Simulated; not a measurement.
# Computed properties of Rb

Rb:
```cif
data_Rb2
_chemical_formula_sum 'Rb2'
_space_group_name_H-M_alt 'Im-3m'
_space_group_IT_number 229
_space_group_name_Hall '-I 4 2 3'
_cell_length_a 5.37085
_cell_length_b 5.37085
_cell_length_c 5.37085
_cell_angle_alpha 90.000
_cell_angle_beta 90.000
_cell_angle_gamma 90.000
loop_
_atom_site_label
_atom_site_type_symbol
_atom_site_symmetry_multiplicity
_atom_site_Wyckoff_symbol
_atom_site_fract_x
_atom_site_fract_y
_atom_site_fract_z
_atom_site_occupancy
Rb1 Rb 2 a 0.00000 0.00000 0.00000 1
```
(The calculation used a cell of 1 atom; values per cell refer to that cell.)

Space group Im-3m (No. 229), bcc (W type); conventional cell a = 5.3709 Å, b = 5.3709 Å, c = 5.3709 Å, α = 90.00°, β = 90.00°, γ = 90.00°.

Method: plane-wave PAW LDA. Structure relaxed to zero pressure with the same functional. Other levels are named where they apply.

**Cell and energy**

```
Quantity             Result
---------------  ----------
Volume per atom    77.46 Å³
Density          1.83 g/cm³
```

**Electronic structure**

```
Quantity                                                                     Value
------------------------------------  --------------------------------------------
Electronic character                                             metallic (no gap)
Density of states at the Fermi level  0.89 states/eV per atom (mean over ±0.08 eV)
```

**Mechanics**

```
Property                                                                       Value
--------------------------------------------  --------------------------------------
Bulk modulus (Birch–Murnaghan fit)                                           36 kbar
Pressure derivative B′                                                           3.7
Elastic constants (relaxed ions, GPa)                C11 = 3.9, C12 = 3.4, C44 = 2.4
Mechanical stability                          stable (all eigenvalues of C positive)
Hill bulk and shear moduli                                           3.6 and 1.0 GPa
Young's modulus                                                              2.8 GPa
Poisson's ratio                                                                 0.37
Debye temperature from the elastic constants                                  58.6 K
```

Measured values beside these (the calculation is for a static lattice, so differences also hold thermal and zero-point effects unless the basis says static lattice):

| quantity | measured | LDA | basis and source |
|---|---|---|---|
| a (Å) | 5.576 | 5.371 | static lattice; 0 K; as given in Gábor I. Csonka, John P. Perdew, Adrienn Ruzsinszky et al., Physical Review B (2009), arXiv:0903.4037 |
| B₀ (GPa) | 2.9 | 3.6 | static lattice; 0 K; corrected for temperature and zero-point phonon effects; sources disagree; as given in H. Levämäki, M. P. J. Punkkinen, K. Kokko et al., Physical Review B (2014), arXiv:1402.3671 |
| C11 (GPa) | 3.4 | 3.9 | temperature not stated; as given in arXiv:1601.06701 |
| C12 (GPa) | 2.9 | 3.4 | temperature not stated; as given in arXiv:1601.06701 |
| C44 (GPa) | 2.2 | 2.4 | temperature not stated; as given in arXiv:1601.06701 |

Symmetry was held in the LDA relaxation. As this level gives no gap, shear constants depend on the k-mesh and smearing (Fermi–Dirac, 0.1 eV here). Scalar-relativistic: spin–orbit coupling is off unless named, which matters more the heavier the elements.

Potentials: the later of the program's two PAW sets.
